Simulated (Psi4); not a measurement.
# M06-2X/cc-pVDZ run of C2H6S (dimethyl sulfide)

What is the vertical singlet–triplet gap of C2H6S (dimethyl sulfide) at M06-2X/cc-pVDZ? Input form: a Python script.

The calculation is run with Psi4 1.11.

1 further run of the same task is left out (set aside as unsound or not needed).

**Measured values to compare with.**

NIST CCCBDB quotes, for the gas: dipole moment 1.5 D.

The results are compared with them further down.

## (1) The molecule

C2H6S has 9 atoms, charge 0, and is taken as a singlet. As SMILES, `CSC`. Geometry: relaxed at PBE0-D4/def2-TZVP.

Bond lengths: C1–S2 1.795 Å, S2–C3 1.795 Å, C1–H4 1.092 Å, C1–H5 1.090 Å, C1–H6 1.092 Å, C3–H7 1.092 Å, C3–H8 1.090 Å, C3–H9 1.092 Å. Some angles: C1–S2–C3 99.4°, S2–C1–H4 111.2°, S2–C1–H5 107.2°, S2–C1–H6 111.2°, S2–C3–H7 111.2°, S2–C3–H8 107.2°, S2–C3–H9 111.2°, H4–C1–H5 108.7°, H4–C1–H6 109.7°, H5–C1–H6 108.7°.

## (2) A single-point energy at M06-2X/cc-pVDZ

File c2h6s.xyz:

```xyz
9
C2H6S
C     -0.474900     1.046900    -0.732500
S      0.826500    -0.185400    -0.836000
C      0.522600    -1.063400     0.700100
H     -1.461300     0.579200    -0.706700
H     -0.404700     1.666000    -1.627400
H     -0.347400     1.684100     0.145100
H     -0.474300    -1.508800     0.710500
H      1.262800    -1.861300     0.767400
H      0.639300    -0.403800     1.562500
```

File run.py:

```python
import psi4

psi4.set_memory(1600000000)
psi4.set_num_threads(1)
psi4.set_output_file('run.log', False)

with open('c2h6s.xyz') as f:
    atoms = ''.join(f.readlines()[2:])
geom = psi4.geometry('0 1\n' + atoms + 'symmetry c1\nno_reorient\nno_com')

psi4.set_options({
    'basis': 'cc-pVDZ',
    'puream': True,
    'e_convergence': 1e-09,
    'd_convergence': 1e-08,
    'scf_type': 'pk',
    'dft_radial_points': 99,
    'dft_spherical_points': 590,
})

e_tot, wfn = psi4.energy("m06-2x", return_wfn=True)
psi4.oeprop(wfn, "LOWDIN_CHARGES", "DIPOLE", "QUADRUPOLE")
print('E =', round(e_tot, 9))
for k, v in sorted(psi4.core.scalar_variables().items()):
    print(f'{k:45s} {v:18.10f}')
```

Started as:

```bash
python run.py
```

run.log:

```text
[...]
  Running in c1 symmetry.
[...]
  Nuclear repulsion =  111.397065897572247
[...]
  Multiplicity = 1
[...]
  Nalpha       = 17
  Nbeta        = 17
[...]
    Number of basis functions: 76
[...]
   @RKS iter   1:  -477.78759988926913   -2.65608e-01   7.05042e-03 DIIS/ADIIS
[...]
   @RKS iter  10:  -477.94176959523986   -1.59162e-12   4.11909e-09 DIIS
[...]
    Orbital Energies [Eh]
    ---------------------
    Doubly Occupied:
       1A    -89.902852     2A    -10.566377     3A    -10.566355
       4A     -8.247658     5A     -6.166433     6A     -6.163723
       7A     -6.158798     8A     -0.891503     9A     -0.792941
      10A     -0.672690    11A     -0.506029    12A     -0.504570
      13A     -0.485431    14A     -0.468794    15A     -0.415085
      16A     -0.362198    17A     -0.267307
[...]
  @RKS Final Energy:  -477.94176959523986
   => Energetics <=
    Nuclear Repulsion Energy =            111.3970658975722472
    One-Electron Energy =                -877.3896876972252130
    Two-Electron Energy =                 306.5157039891917634
    DFT Exchange-Correlation Energy =     -18.4648517847786451
    Empirical Dispersion Energy =           0.0000000000000000
    VV10 Nonlocal Energy =                  0.0000000000000000
    Total Energy =                       -477.9417695952398617
[...]
 Multipole Moments:
 ------------------------------------------------------------------------------------
     Multipole            Electronic (a.u.)      Nuclear  (a.u.)        Total (a.u.)
 ------------------------------------------------------------------------------------
 L = 1.  Multiply by 2.5417464519 to convert [e a0] to [Debye]
 Dipole X            :        -24.4578699           24.0460091           -0.4118608
 Dipole Y            :          5.5899717           -5.4991030            0.0908687
 Dipole Z            :         24.4560734          -24.0354266            0.4206468
 Magnitude           :                                                    0.5956762
 L = 2.  Multiply by 1.3450342976 to convert [e a0^2] to [Debye ang]
 Quadrupole XX       :        -87.4653699           66.3135168          -21.1518531
 Quadrupole XY       :         44.8002024          -45.5946777           -0.7944753
[...]
```

The script printed:

```text
E = -477.941769595
CURRENT ENERGY                                   -477.9417695952
CURRENT REFERENCE ENERGY                         -477.9417695952
DD SOLVATION ENERGY                                 0.0000000000
DFT FUNCTIONAL TOTAL ENERGY                      -477.9417695952
DFT TOTAL ENERGY                                 -477.9417695952
DFT VV10 ENERGY                                     0.0000000000
DFT XC ENERGY                                     -18.4648517848
GRID ELECTRONS ALPHA                               17.0000003009
GRID ELECTRONS BETA                                17.0000003009
GRID ELECTRONS TOTAL                               34.0000006019
NUCLEAR REPULSION ENERGY                          111.3970658976
ONE-ELECTRON ENERGY                              -877.3896876972
PCM POLARIZATION ENERGY                             0.0000000000
PE ENERGY                                           0.0000000000
SCF ITERATION ENERGY                             -477.9417695952
SCF ITERATIONS                                     10.0000000000
SCF TOTAL ENERGY                                 -477.9417695952
TWO-ELECTRON ENERGY                               306.5157039892
XC GRID RADIAL POINTS                              99.0000000000
XC GRID SPHERICAL POINTS                          590.0000000000
XC GRID TOTAL POINTS                           495078.0000000000
```

Run time: 39 s. Hardware: 1 thread of AMD EPYC 7R43 (Zen 3), shared host; peak memory 1.3 GiB.

## (3) The triplet: energy and forces at UM06-2X/cc-pVDZ

File job.py:

```python
import psi4

psi4.set_memory('1600 MB')
psi4.set_num_threads(1)
psi4.core.set_output_file('psi4.out', False)

molecule = psi4.geometry("""
0 3
C     -0.474900     1.046900    -0.732500
S      0.826500    -0.185400    -0.836000
C      0.522600    -1.063400     0.700100
H     -1.461300     0.579200    -0.706700
H     -0.404700     1.666000    -1.627400
H     -0.347400     1.684100     0.145100
H     -0.474300    -1.508800     0.710500
H      1.262800    -1.861300     0.767400
H      0.639300    -0.403800     1.562500
symmetry c1
no_reorient
no_com
""")

options = {'basis': 'cc-pVDZ', 'reference': 'uks', 'puream': True, 'e_convergence': 1e-09, 'd_convergence': 1e-08, 'scf_type': 'pk', 'dft_radial_points': 99, 'dft_spherical_points': 590, 'maxiter': 200}
psi4.set_options(options)

result = psi4.gradient('m06-2x')
print('gradient / Eh bohr^-1')
print(result.np.round(6))
```

Started as:

```bash
python job.py
```

psi4.out:

```text
[...]
  Running in c1 symmetry.
[...]
  Nuclear repulsion =  111.397065897572247
[...]
  Multiplicity = 3
[...]
  Nalpha       = 18
  Nbeta        = 16
[...]
    Number of basis functions: 76
[...]
   @UKS iter   1:  -477.53643313308089   -1.44412e-02   7.98588e-03 ADIIS/DIIS
[...]
   @UKS iter  12:  -477.73277675681908   -1.42677e-11   7.03006e-09 DIIS
[...]
   @S^2 Observed:                2.003472375E+00
[...]
    Orbital Energies [Eh]
    ---------------------
    Alpha Occupied:
       1A    -89.979298     2A    -10.548223     3A    -10.548193
       4A     -8.311859     5A     -6.239407     6A     -6.229203
       7A     -6.225467     8A     -0.927048     9A     -0.801056
      10A     -0.701769    11A     -0.522511    12A     -0.508534
      13A     -0.502435    14A     -0.474889    15A     -0.428730
      16A     -0.400741    17A     -0.340463    18A     -0.064956
    Alpha Virtual:
      19A      0.096076    20A      0.113310    21A      0.154757
      22A      0.155114    23A      0.173613    24A      0.190764
      25A      0.200067    26A      0.377490    27A      0.417939
[...]
  @UKS Final Energy:  -477.73277675681908
   => Energetics <=
    Nuclear Repulsion Energy =            111.3970658975722472
    One-Electron Energy =                -876.4240829310308527
    Two-Electron Energy =                 305.7477540513833674
    DFT Exchange-Correlation Energy =     -18.4535137747438256
    Empirical Dispersion Energy =           0.0000000000000000
    VV10 Nonlocal Energy =                  0.0000000000000000
    Total Energy =                       -477.7327767568190779
[...]
 Multipole Moments:
 ------------------------------------------------------------------------------------
     Multipole            Electronic (a.u.)      Nuclear  (a.u.)        Total (a.u.)
 ------------------------------------------------------------------------------------
 L = 1.  Multiply by 2.5417464519 to convert [e a0] to [Debye]
 Dipole X            :        -24.3376264           24.0460091           -0.2916173
 Dipole Y            :          5.5633429           -5.4991030            0.0642399
 Dipole Z            :         24.3333565          -24.0354266            0.2979299
 Magnitude           :                                                    0.4218171
[...]
  -Total Gradient:
     Atom            X                  Y                   Z
    ------   -----------------  -----------------  -----------------
       1        0.038110128817    -0.024062865012    -0.018655838081
       2       -0.080008922543     0.017666085017     0.081712265226
       3        0.021566592298     0.010857034890    -0.042352512674
       4        0.011438996218     0.002536178344    -0.003843353803
       5       -0.004564380369     0.002037611158     0.003322110948
       6        0.002862625494    -0.005959484017    -0.010383770395
       7        0.011318495315     0.002856195729    -0.004050298384
       8       -0.003475505749    -0.000269032529     0.004888984608
       9        0.002720307593    -0.005654740491    -0.010605260124
[...]
```

On the terminal:

```text
gradient / Eh bohr^-1
[[ 0.03811  -0.024063 -0.018656]
 [-0.080009  0.017666  0.081712]
 [ 0.021567  0.010857 -0.042353]
 [ 0.011439  0.002536 -0.003843]
 [-0.004564  0.002038  0.003322]
 [ 0.002863 -0.005959 -0.010384]
 [ 0.011318  0.002856 -0.00405 ]
 [-0.003476 -0.000269  0.004889]
 [ 0.00272  -0.005655 -0.010605]]
```

Wall time 76 s (1 thread of AMD EPYC 7R43 (Zen 3), shared host); peak memory 1.3 GiB.

## (4) Outcome

Level: M06-2X/cc-pVDZ.

| quantity | value |
| --- | --- |
| singlet: total energy | -477.94177 Eh |
| singlet: dipole moment | 1.51 D |
| singlet: HOMO energy | -7.27 eV |
| singlet: LUMO energy | 2.48 eV |
| singlet: HOMO–LUMO gap | 9.75 eV |
| triplet: total energy | -477.73278 Eh |
| triplet: dipole moment | 1.07 D |
| triplet: HOMO energy (highest over α and β) | -1.77 eV |
| triplet: ⟨S²⟩ | 2.003 |
| triplet: largest force on an atom | 5.950 eV/Å |
| vertical energy of the triplet above the singlet | 5.687 eV |

In words: At this shape the triplet lies 5.69 eV (131 kcal/mol) above the singlet. At M06-2X/cc-pVDZ: Experiment gives 1.50 D for the dipole moment (NIST CCCBDB), so the computed value is 0.01 D (0.9 %) too high.
